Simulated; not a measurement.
# AlS (doublet): the correlation ladder at distance Al1–S2 = 1.832 Å, 6-31G

How much of the correlation energy of AlS (doublet) does each wave-function method recover here?

Computed with an electronic-structure code, Gaussian basis. Level: 6-31G, core rule «outside noble gas», up to 10 orbitals frozen.

To be run: UHF; CCSD(T) on ROHF; CCSD(T) on UHF; BCCD(T) on ROHF; CISD; CCSDT(Q) on ROHF; CCSDT(Q) on UHF; CISDTQ; CCSDTQ on ROHF; CCSDTQ on UHF; CASSCF and MRCISD+Q, 3 electrons in 3 orbitals; CASSCF and NEVPT2, 3 electrons in 3 orbitals; CASSCF and MRCISD+Q, 9 electrons in 8 orbitals; CASSCF and NEVPT2, 9 electrons in 8 orbitals; Full CI.

28 further runs of the same task are left out: 2 for a known fault of the program, 25 that didn't finish, 1 set aside as unsound or not needed.

## (1) The system

The geometry derives from a PBE0/def2-TZVP stationary point (not a proven minimum). One bond is set to the value named and the two fragments are kept rigid.

2 atoms, charge 0, spin multiplicity 2.

Atoms are counted from 1 here; the program's logs count them from 0.

Bond lengths: Al1–S2 1.832 Å.

In the tables R marks a restricted open-shell determinant and U an unrestricted one; 'pair' is the active space of 3 electrons in 3 orbitals; 'valence' is the active space of 9 electrons in 8 orbitals; energies count from the table's Hartree-Fock row.

## (2) UHF

Contents of in.yaml:

```yaml
crystal:
  periodic: [false, false, false]
  atoms:
    - {symbol: Al, position_ang: [0.000000, 0.000000, 0.000000]}
    - {symbol: S, position_ang: [0.000000, 0.000000, 1.832000]}
basis:
  gaussian: {orbitals: 6-31G}
magnetization: {spin_polarized: true, initial_magnetization: 1}
hamiltonian: {xc: hf}
output: {orbitals: {seedname: orbitals}}
```

Run with:

```console
$ dft run in.yaml --threads 1 --pin off --events-out ev --progress --plain --max-ram 2393MiB
```

Log:

```text
Functional definition: HF
  name "HF"
  cite "Fock, Z. Phys. 61, 126 (1930) doi:10.1007/BF01340294"
  parent pbe
  exchange = exact_x
  correlation = 0
281 factors; integrals over basis functions are off by at most 1.0e-4 eV
mean field evaluation 1: about -17395.5863 eV, gradient 1.3e1 eV
mean field evaluation 2: about -17395.5926 eV, gradient 1.3e1 eV
mean field evaluation 4: about -17397.3840 eV, gradient 1.4e0 eV
mean field evaluation 8: about -17397.4718 eV, gradient 2.4e-1 eV
mean field evaluation 16: about -17395.9114 eV, gradient 1.4e0 eV
mean field -17397.47762282 eV, -639.3455102046 hartree, gradient 1.4e-5 eV, S^2 0.772700; 0 other end points of the search recorded, 0 dependent functions left out
reference -17397.47762282 eV, -639.3455102046 hartree; 15, 14 occupied and 11, 12 virtual orbitals, 281 factors
Total energy: -17397.47762282 eV, -639.3455102046 hartree
```

Wall time 1.3 s (1 thread of INTEL XEON PLATINUM 8581C at 2.10GHz, shared host).

From the report: ⟨S²⟩ of the determinant 0.773 (pure doublet: 0.75).

## (3) CCSD(T) on ROHF

Contents of in.yaml:

```yaml
crystal:
  periodic: [false, false, false]
  atoms:
    - {symbol: Al, position_ang: [0.000000, 0.000000, 0.000000]}
    - {symbol: S, position_ang: [0.000000, 0.000000, 1.832000]}
basis:
  gaussian: {orbitals: 6-31G}
magnetization: {spin_polarized: false, initial_magnetization: 1}
correlation: {method: ccsd_t, electrons: outside_noble_gas}
output: {forces: true}
```

Same command.

Log:

```text
Functional definition: HF
  name "HF"
  cite "Fock, Z. Phys. 61, 126 (1930) doi:10.1007/BF01340294"
  parent pbe
  exchange = exact_x
  correlation = 0
281 factors; integrals over basis functions are off by at most 1.0e-4 eV
mean field evaluation 1: about -17395.5719 eV, gradient 1.7e1 eV
mean field evaluation 2: about -17395.5779 eV, gradient 1.7e1 eV
mean field evaluation 4: about -17397.2926 eV, gradient 1.7e0 eV
mean field evaluation 8: about -17397.4109 eV, gradient 1.6e-3 eV
mean field evaluation 16: about -17397.3948 eV, gradient 2.7e-1 eV
mean field evaluation 32: about -17397.1432 eV, gradient 4.7e0 eV
mean field evaluation 64: about -17393.0692 eV, gradient 2.6e-2 eV
mean field evaluation 96: about -17393.0700 eV, gradient 6.8e-3 eV
mean field evaluation 128: about -17392.8751 eV, gradient 2.2e-2 eV
mean field evaluation 160: about -17393.0775 eV, gradient 1.2e0 eV
mean field -17397.41087785 eV, -639.3430573724 hartree, gradient 7.1e-6 eV, S^2 0.750000; 5 other end points of the search recorded, 0 dependent functions left out
mean field evaluation 192: about -17397.0541 eV, gradient 4.0e0 eV
determinant -17397.41087785 eV, -639.3430573724 hartree, with singles and doubles -17399.87028388 eV, -639.4334388770 hartree
determinant -17395.96330750 eV, -639.2898601431 hartree, with singles and doubles -17398.00694112 eV, -639.3649622936 hartree
10 core orbitals not correlated: weight in the atoms' cores, before any rotation towards them, 1.000 or more for the frozen orbitals, at most 0.000 for the correlated occupied ones
reference -17397.41087785 eV, -639.3430573724 hartree; 5, 4 occupied and 11, 12 virtual orbitals, 281 factors
second order -2.12609524 eV of doubles, -0.03110566 eV of singles
cycle   1  -2.45969583 eV  change   -2.9e-4 eV  update   1.3e-3
cycle   2  -2.46056824 eV  change   -8.7e-4 eV  update   9.5e-4
cycle   3  -2.46033465 eV  change    2.3e-4 eV  update   3.9e-4
cycle   4  -2.46043142 eV  change   -9.7e-5 eV  update   1.2e-4
cycle   5  -2.46049018 eV  change   -5.9e-5 eV  update   4.6e-5
cycle   6  -2.46051684 eV  change   -2.7e-5 eV  update   1.5e-5
cycle   7  -2.46051604 eV  change    7.9e-7 eV  update   6.0e-6
cycle   8  -2.46051353 eV  change    2.5e-6 eV  update   3.0e-6
cycle   9  -2.46051167 eV  change    1.9e-6 eV  update   1.4e-6
perturbative correction -0.11642847 eV, -0.0042786675 hartree
the calculation of the forces begins
Total energy: -17399.98781800 eV, -639.4377581760 hartree
Atom 0 at     0.000000     0.000000     0.000000 Å, force    -0.000000    -0.000000   -10.101971 eV/Å
Atom 1 at     0.000000     0.000000     1.832000 Å, force    -0.000000    -0.000000    10.101971 eV/Å
Dipole moment:    -0.000000    -0.000000    -0.708928 e Å
```

Wall time 0.9 s (1 thread of INTEL XEON PLATINUM 8581C at 2.10GHz, shared host).

From the report: correlation -2.5769 eV; T1 0.040; largest double amplitude 0.06.

## (4) CCSD(T) on UHF

Edit in.yaml of step 3 so:

```diff
@@ -7,3 +7,3 @@
   gaussian: {orbitals: 6-31G}
-magnetization: {spin_polarized: false, initial_magnetization: 1}
+magnetization: {spin_polarized: true, initial_magnetization: 1}
 correlation: {method: ccsd_t, electrons: outside_noble_gas}
```

Launched as before.

Log:

```text
Functional definition: HF
  name "HF"
  cite "Fock, Z. Phys. 61, 126 (1930) doi:10.1007/BF01340294"
  parent pbe
  exchange = exact_x
  correlation = 0
281 factors; integrals over basis functions are off by at most 1.0e-4 eV
mean field evaluation 1: about -17395.5863 eV, gradient 1.3e1 eV
mean field evaluation 2: about -17395.5926 eV, gradient 1.3e1 eV
mean field evaluation 4: about -17397.3840 eV, gradient 1.4e0 eV
mean field evaluation 8: about -17397.4718 eV, gradient 2.4e-1 eV
mean field evaluation 16: about -17396.6354 eV, gradient 9.8e0 eV
mean field evaluation 32: about -17396.5497 eV, gradient 1.4e0 eV
mean field evaluation 64: about -17393.0516 eV, gradient 1.0e-1 eV
mean field evaluation 96: about -17393.1868 eV, gradient 6.4e-4 eV
mean field evaluation 128: about -17395.9795 eV, gradient 6.3e-4 eV
mean field evaluation 160: about -17396.1790 eV, gradient 5.0e0 eV
mean field evaluation 192: about -17393.0311 eV, gradient 7.4e-1 eV
mean field evaluation 224: about -17392.6700 eV, gradient 2.0e0 eV
mean field evaluation 256: about -17395.9788 eV, gradient 1.6e-1 eV
mean field evaluation 288: about -17393.8703 eV, gradient 2.2e-3 eV
mean field -17397.47762282 eV, -639.3455102046 hartree, gradient 5.7e-6 eV, S^2 0.772700; 5 other end points of the search recorded, 0 dependent functions left out
determinant -17397.47762282 eV, -639.3455102046 hartree, with singles and doubles -17399.87121459 eV, -639.4334730797 hartree
determinant -17395.97952527 eV, -639.2904561353 hartree, with singles and doubles -17398.00723223 eV, -639.3649729916 hartree
10 core orbitals not correlated: weight in the atoms' cores, before any rotation towards them, 1.000 or more for the frozen orbitals, at most 0.000 for the correlated occupied ones
reference -17397.47762282 eV, -639.3455102046 hartree; 5, 4 occupied and 11, 12 virtual orbitals, 281 factors
second order -2.10765735 eV of doubles, -0.00000000 eV of singles
cycle   1  -2.39421108 eV  change   -6.2e-4 eV  update   1.5e-3
cycle   2  -2.39502220 eV  change   -8.1e-4 eV  update   1.1e-3
cycle   3  -2.39505213 eV  change   -3.0e-5 eV  update   4.5e-4
cycle   4  -2.39515073 eV  change   -9.9e-5 eV  update   1.8e-4
cycle   5  -2.39533303 eV  change   -1.8e-4 eV  update   6.2e-5
cycle   6  -2.39537722 eV  change   -4.4e-5 eV  update   2.2e-5
cycle   7  -2.39538385 eV  change   -6.6e-6 eV  update   9.8e-6
cycle   8  -2.39538035 eV  change    3.5e-6 eV  update   4.5e-6
cycle   9  -2.39537871 eV  change    1.6e-6 eV  update   2.0e-6
cycle  10  -2.39537854 eV  change    1.8e-7 eV  update   6.0e-7
perturbative correction -0.11214173 eV, -0.0041211325 hartree
the calculation of the forces begins
Total energy: -17399.98514308 eV, -639.4376598746 hartree
Atom 0 at     0.000000     0.000000     0.000000 Å, force     0.000000    -0.000000   -10.097239 eV/Å
Atom 1 at     0.000000     0.000000     1.832000 Å, force    -0.000000     0.000000    10.097239 eV/Å
Dipole moment:     0.000000     0.000000    -0.710731 e Å
```

Wall time 0.94 s (1 thread of INTEL XEON PLATINUM 8581C at 2.10GHz, shared host).

From the report: ⟨S²⟩ of the determinant 0.773 (pure doublet: 0.75); correlation -2.5075 eV; T1 0.033; largest double amplitude 0.06.

## (5) BCCD(T) on ROHF

Contents of in.yaml:

```yaml
crystal:
  periodic: [false, false, false]
  atoms:
    - {symbol: Al, position_ang: [0.000000, 0.000000, 0.000000]}
    - {symbol: S, position_ang: [0.000000, 0.000000, 1.832000]}
basis:
  gaussian: {orbitals: 6-31G}
magnetization: {spin_polarized: false, initial_magnetization: 1}
correlation: {method: bccd_t, electrons: outside_noble_gas}
```

Same command.

Log:

```text
Functional definition: HF
  name "HF"
  cite "Fock, Z. Phys. 61, 126 (1930) doi:10.1007/BF01340294"
  parent pbe
  exchange = exact_x
  correlation = 0
281 factors; integrals over basis functions are off by at most 1.0e-4 eV
mean field evaluation 1: about -17395.5719 eV, gradient 1.7e1 eV
mean field evaluation 2: about -17395.5779 eV, gradient 1.7e1 eV
mean field evaluation 4: about -17397.2926 eV, gradient 1.7e0 eV
mean field evaluation 8: about -17397.4109 eV, gradient 1.6e-3 eV
mean field evaluation 16: about -17397.3948 eV, gradient 2.7e-1 eV
mean field evaluation 32: about -17397.1432 eV, gradient 4.7e0 eV
mean field evaluation 64: about -17393.0692 eV, gradient 2.6e-2 eV
mean field evaluation 96: about -17393.0700 eV, gradient 6.8e-3 eV
mean field evaluation 128: about -17392.8751 eV, gradient 2.2e-2 eV
mean field evaluation 160: about -17393.0775 eV, gradient 1.2e0 eV
mean field -17397.41087785 eV, -639.3430573724 hartree, gradient 7.1e-6 eV, S^2 0.750000; 5 other end points of the search recorded, 0 dependent functions left out
mean field evaluation 192: about -17397.0541 eV, gradient 4.0e0 eV
determinant -17397.41087785 eV, -639.3430573724 hartree, with singles and doubles -17399.87028388 eV, -639.4334388770 hartree
determinant -17395.96330750 eV, -639.2898601431 hartree, with singles and doubles -17398.00694112 eV, -639.3649622936 hartree
10 core orbitals not correlated: weight in the atoms' cores, before any rotation towards them, 1.000 or more for the frozen orbitals, at most 0.000 for the correlated occupied ones
reference -17397.41087785 eV, -639.3430573724 hartree; 5, 4 occupied and 11, 12 virtual orbitals, 281 factors
second order -2.12609524 eV of doubles, -0.03110566 eV of singles
cycle   1  -2.43032052 eV  change    2.9e-2 eV  update   3.4e-2
cycle   2  -2.42166233 eV  change    8.7e-3 eV  update   7.9e-3
cycle   3  -2.42552199 eV  change   -3.9e-3 eV  update   2.7e-3
cycle   4  -2.42393581 eV  change    1.6e-3 eV  update   8.0e-4
cycle   5  -2.42403411 eV  change   -9.8e-5 eV  update   3.8e-4
cycle   6  -2.42400260 eV  change    3.2e-5 eV  update   1.8e-4
cycle   7  -2.42396223 eV  change    4.0e-5 eV  update   8.7e-5
cycle   8  -2.42395593 eV  change    6.3e-6 eV  update   3.6e-5
cycle   9  -2.42395516 eV  change    7.7e-7 eV  update   1.3e-5
cycle  10  -2.42395251 eV  change    2.7e-6 eV  update   5.7e-6
perturbative correction -0.15199201 eV, -0.0055856032 hartree
Total energy: -17399.98682236 eV, -639.4377215872 hartree
```

Run time: 0.78 s. Hardware: 1 thread of INTEL XEON PLATINUM 8581C at 2.10GHz, shared host.

From the report: correlation -2.5759 eV; largest double amplitude 0.06.

## (6) CISD

Edit in.yaml of step 5 so:

```diff
@@ -8,2 +8,2 @@
 magnetization: {spin_polarized: false, initial_magnetization: 1}
-correlation: {method: bccd_t, electrons: outside_noble_gas}
+correlation: {active_space: {ras: {orbitals: [4, 1, 11], electrons: 9, max_holes: 2, max_particles: 2}, fixed_orbitals: true}}
```

Launched as before.

Log:

```text
Functional definition: HF
  name "HF"
  cite "Fock, Z. Phys. 61, 126 (1930) doi:10.1007/BF01340294"
  parent pbe
  exchange = exact_x
  correlation = 0
281 factors; integrals over basis functions are off by at most 1.0e-4 eV
mean field evaluation 1: about -17395.5719 eV, gradient 1.7e1 eV
mean field evaluation 2: about -17395.5779 eV, gradient 1.7e1 eV
mean field evaluation 4: about -17397.2926 eV, gradient 1.7e0 eV
mean field evaluation 8: about -17397.4109 eV, gradient 1.6e-3 eV
mean field evaluation 16: about -17395.9633 eV, gradient 1.7e-4 eV
mean field evaluation 32: about -17395.9639 eV, gradient 1.4e-1 eV
mean field -17397.41087785 eV, -639.3430573724 hartree, gradient 7.1e-6 eV, S^2 0.750000; 5 other end points of the search recorded, 0 dependent functions left out
reference -17397.41087785 eV, -639.3430573724 hartree; 15, 14 occupied and 11, 12 virtual orbitals, 281 factors
state -17399.77026612 eV, -639.4297632919 hartree
Total energy: -17399.77026612 eV, -639.4297632919 hartree
```

Run time: 0.54 s. Hardware: 1 thread of INTEL XEON PLATINUM 8581C at 2.10GHz, shared host.

From the report: 1,454 determinants.

## (7) CCSDT(Q) on ROHF

Edit in.yaml of step 6 so:

```diff
@@ -8,2 +8,2 @@
 magnetization: {spin_polarized: false, initial_magnetization: 1}
-correlation: {active_space: {ras: {orbitals: [4, 1, 11], electrons: 9, max_holes: 2, max_particles: 2}, fixed_orbitals: true}}
+correlation: {method: ccsdt_q, electrons: outside_noble_gas}
```

Same command.

Log:

```text
Functional definition: HF
  name "HF"
  cite "Fock, Z. Phys. 61, 126 (1930) doi:10.1007/BF01340294"
  parent pbe
  exchange = exact_x
  correlation = 0
504 factors; integrals over basis functions are off by at most 6.4e-8 eV
mean field evaluation 1: about -17395.5740 eV, gradient 1.7e1 eV
mean field evaluation 2: about -17395.5787 eV, gradient 1.7e1 eV
mean field evaluation 4: about -17397.2932 eV, gradient 1.7e0 eV
mean field evaluation 8: about -17397.4110 eV, gradient 1.6e-3 eV
mean field evaluation 16: about -17397.3984 eV, gradient 2.7e-1 eV
mean field evaluation 32: about -17397.1432 eV, gradient 4.7e0 eV
mean field evaluation 64: about -17393.0692 eV, gradient 2.6e-2 eV
mean field evaluation 96: about -17393.0701 eV, gradient 5.4e-3 eV
mean field evaluation 128: about -17392.8752 eV, gradient 2.3e-2 eV
mean field evaluation 160: about -17393.0792 eV, gradient 1.3e0 eV
mean field -17397.41095961 eV, -639.3430603770 hartree, gradient 7.4e-6 eV, S^2 0.750000; 5 other end points of the search recorded, 0 dependent functions left out
mean field evaluation 192: about -17397.0546 eV, gradient 4.0e0 eV
determinant -17397.41095961 eV, -639.3430603770 hartree, with singles and doubles -17399.87035223 eV, -639.4334413887 hartree
determinant -17395.96335617 eV, -639.2898619317 hartree, with singles and doubles -17398.00698652 eV, -639.3649639619 hartree
10 core orbitals not correlated: weight in the atoms' cores, before any rotation towards them, 1.000 or more for the frozen orbitals, at most 0.000 for the correlated occupied ones
reference -17397.41095961 eV, -639.3430603770 hartree; 5, 4 occupied and 11, 12 virtual orbitals, 504 factors
second order -2.12610657 eV of doubles, -0.03110571 eV of singles
cycle   1  -2.23258024 eV  change   -7.5e-2 eV  update   1.2e-1
cycle   2  -2.43675644 eV  change   -2.0e-1 eV  update   6.2e-2
cycle   3  -2.59491412 eV  change   -1.6e-1 eV  update   3.2e-2
cycle   4  -2.59888222 eV  change   -4.0e-3 eV  update   9.4e-3
cycle   5  -2.59623546 eV  change    2.6e-3 eV  update   5.9e-3
cycle   6  -2.59993448 eV  change   -3.7e-3 eV  update   2.4e-3
cycle   7  -2.60193676 eV  change   -2.0e-3 eV  update   1.4e-3
cycle   8  -2.60176009 eV  change    1.8e-4 eV  update   6.5e-4
cycle   9  -2.60155429 eV  change    2.1e-4 eV  update   3.4e-4
cycle  10  -2.60168936 eV  change   -1.4e-4 eV  update   1.6e-4
cycle  11  -2.60175495 eV  change   -6.6e-5 eV  update   8.9e-5
cycle  12  -2.60174653 eV  change    8.4e-6 eV  update   4.7e-5
cycle  13  -2.60173885 eV  change    7.7e-6 eV  update   2.6e-5
cycle  14  -2.60173976 eV  change   -9.1e-7 eV  update   8.5e-6
cycle  15  -2.60173893 eV  change    8.3e-7 eV  update   3.9e-6
cycle  16  -2.60174160 eV  change   -2.7e-6 eV  update   1.8e-6
cycle  17  -2.60174209 eV  change   -4.9e-7 eV  update   8.2e-7
cycle  18  -2.60174250 eV  change   -4.1e-7 eV  update   4.4e-7
perturbative correction 0.00792804 eV, 0.0002913501 hartree
Total energy: -17400.00477407 eV, -639.4383813001 hartree
```

It took 3.1 s on 1 thread of INTEL XEON PLATINUM 8581C at 2.10GHz, shared host.

From the report: correlation -2.5938 eV; T1 0.036; largest double amplitude 0.07.

## (8) CCSDT(Q) on UHF

Edit in.yaml of step 7 so:

```diff
@@ -7,3 +7,3 @@
   gaussian: {orbitals: 6-31G}
-magnetization: {spin_polarized: false, initial_magnetization: 1}
+magnetization: {spin_polarized: true, initial_magnetization: 1}
 correlation: {method: ccsdt_q, electrons: outside_noble_gas}
```

The command is unchanged.

Log:

```text
Functional definition: HF
  name "HF"
  cite "Fock, Z. Phys. 61, 126 (1930) doi:10.1007/BF01340294"
  parent pbe
  exchange = exact_x
  correlation = 0
504 factors; integrals over basis functions are off by at most 6.4e-8 eV
mean field evaluation 1: about -17395.5884 eV, gradient 1.3e1 eV
mean field evaluation 2: about -17395.5934 eV, gradient 1.3e1 eV
mean field evaluation 4: about -17397.3846 eV, gradient 1.4e0 eV
mean field evaluation 8: about -17397.4719 eV, gradient 2.3e-1 eV
mean field evaluation 16: about -17396.6383 eV, gradient 9.8e0 eV
mean field evaluation 32: about -17396.5496 eV, gradient 1.4e0 eV
mean field evaluation 64: about -17393.0499 eV, gradient 1.0e-1 eV
mean field evaluation 96: about -17393.7151 eV, gradient 3.6e0 eV
mean field evaluation 128: about -17395.2183 eV, gradient 4.0e0 eV
mean field evaluation 160: about -17392.8887 eV, gradient 2.9e0 eV
mean field evaluation 192: about -17393.0498 eV, gradient 1.2e-2 eV
mean field evaluation 224: about -17392.7782 eV, gradient 1.2e-1 eV
mean field evaluation 256: about -17395.9796 eV, gradient 7.0e-3 eV
mean field evaluation 288: about -17393.4771 eV, gradient 4.5e0 eV
mean field -17397.47770573 eV, -639.3455132516 hartree, gradient 3.8e-6 eV, S^2 0.772702; 5 other end points of the search recorded, 0 dependent functions left out
determinant -17397.47770573 eV, -639.3455132516 hartree, with singles and doubles -17399.87128268 eV, -639.4334755822 hartree
determinant -17395.97957384 eV, -639.2904579201 hartree, with singles and doubles -17398.00727739 eV, -639.3649746513 hartree
10 core orbitals not correlated: weight in the atoms' cores, before any rotation towards them, 1.000 or more for the frozen orbitals, at most 0.000 for the correlated occupied ones
reference -17397.47770573 eV, -639.3455132516 hartree; 5, 4 occupied and 11, 12 virtual orbitals, 504 factors
second order -2.10766777 eV of doubles, -0.00000000 eV of singles
cycle   1  -2.18616049 eV  change   -7.8e-2 eV  update   1.1e-1
cycle   2  -2.37475320 eV  change   -1.9e-1 eV  update   5.8e-2
cycle   3  -2.51780165 eV  change   -1.4e-1 eV  update   2.9e-2
cycle   4  -2.52780946 eV  change   -1.0e-2 eV  update   1.1e-2
cycle   5  -2.52849180 eV  change   -6.8e-4 eV  update   7.0e-3
cycle   6  -2.53262732 eV  change   -4.1e-3 eV  update   2.9e-3
cycle   7  -2.53488386 eV  change   -2.3e-3 eV  update   1.5e-3
cycle   8  -2.53478570 eV  change    9.8e-5 eV  update   7.0e-4
cycle   9  -2.53457119 eV  change    2.1e-4 eV  update   4.0e-4
cycle  10  -2.53469769 eV  change   -1.3e-4 eV  update   2.2e-4
cycle  11  -2.53479717 eV  change   -9.9e-5 eV  update   1.2e-4
cycle  12  -2.53476245 eV  change    3.5e-5 eV  update   4.8e-5
cycle  13  -2.53476580 eV  change   -3.3e-6 eV  update   2.2e-5
cycle  14  -2.53477086 eV  change   -5.1e-6 eV  update   6.3e-6
cycle  15  -2.53477255 eV  change   -1.7e-6 eV  update   2.8e-6
cycle  16  -2.53477561 eV  change   -3.1e-6 eV  update   1.5e-6
cycle  17  -2.53477654 eV  change   -9.2e-7 eV  update   6.8e-7
cycle  18  -2.53477695 eV  change   -4.2e-7 eV  update   3.7e-7
perturbative correction 0.00039763 eV, 0.0000146125 hartree
Total energy: -17400.01208506 eV, -639.4386499740 hartree
```

Wall time 2.9 s (1 thread of INTEL XEON PLATINUM 8581C at 2.10GHz, shared host).

From the report: ⟨S²⟩ of the determinant 0.773 (pure doublet: 0.75); correlation -2.5344 eV; T1 0.029; largest double amplitude 0.07.

## (9) CISDTQ

Contents of in.yaml:

```yaml
crystal:
  periodic: [false, false, false]
  atoms:
    - {symbol: Al, position_ang: [0.000000, 0.000000, 0.000000]}
    - {symbol: S, position_ang: [0.000000, 0.000000, 1.832000]}
basis:
  gaussian: {orbitals: 6-31G}
magnetization: {spin_polarized: false, initial_magnetization: 1}
correlation: {active_space: {ras: {orbitals: [4, 1, 11], electrons: 9, max_holes: 4, max_particles: 4}, fixed_orbitals: true}}
```

Launched as before.

Log:

```text
Functional definition: HF
  name "HF"
  cite "Fock, Z. Phys. 61, 126 (1930) doi:10.1007/BF01340294"
  parent pbe
  exchange = exact_x
  correlation = 0
281 factors; integrals over basis functions are off by at most 1.0e-4 eV
mean field evaluation 1: about -17395.5719 eV, gradient 1.7e1 eV
mean field evaluation 2: about -17395.5779 eV, gradient 1.7e1 eV
mean field evaluation 4: about -17397.2926 eV, gradient 1.7e0 eV
mean field evaluation 8: about -17397.4109 eV, gradient 1.6e-3 eV
mean field evaluation 16: about -17395.9633 eV, gradient 1.7e-4 eV
mean field evaluation 32: about -17395.9639 eV, gradient 1.4e-1 eV
mean field -17397.41087785 eV, -639.3430573724 hartree, gradient 7.1e-6 eV, S^2 0.750000; 5 other end points of the search recorded, 0 dependent functions left out
reference -17397.41087785 eV, -639.3430573724 hartree; 15, 14 occupied and 11, 12 virtual orbitals, 281 factors
state -17399.99672429 eV, -639.4380854763 hartree
Total energy: -17399.99672429 eV, -639.4380854763 hartree
```

Run time: 3 s. Hardware: 1 thread of INTEL XEON PLATINUM 8581C at 2.10GHz, shared host.

From the report: 130,958 determinants.

(Part 1 of 2 ends here.)

Hardware used for the timed runs behind this: one thread of Intel Xeon Platinum 8581C. The machines were shared, and the program was a development build.
